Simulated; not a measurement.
Rock-salt BaSe was calculated with PBE (plane waves, PAW).

Numerical settings: plane-wave cutoff 520 eV, 10×10×10 k mesh, Fermi–Dirac smearing 0.01 eV, scalar-relativistic PAW data made under PBE.

Response to compression and expansion:

| V (Å³/atom) | P (GPa) | direct gap at Γ (eV) | smallest gap on the k mesh (eV) |
|---|---|---|---|
| 34.667 | 2.55 | 3.288 | 1.921 |
| 35.405 | 1.61 | 3.192 | 1.958 |
| 36.143 | 0.76 | 3.100 | 1.992 |
| 36.880 | 0.00 | 3.013 | 2.023 |
| 37.618 | -0.68 | 2.929 | 2.051 |
| 38.355 | -1.29 | 2.848 | 2.076 |
| 39.093 | -1.84 | 2.771 | 2.100 |

The fundamental gap (2.02 eV at the equilibrium volume, with added k points) lies elsewhere than Γ–Γ.

Measured, for comparison: band gap 3.42 eV (2 K, zero-point motion not removed, indirect Γ–X, single crystal, as cited; as tabulated in Sobolev et al. (2017), doi:10.1007/s10812-017-0427-1).

Spin–orbit coupling is not included.

The program is a first-principles code.
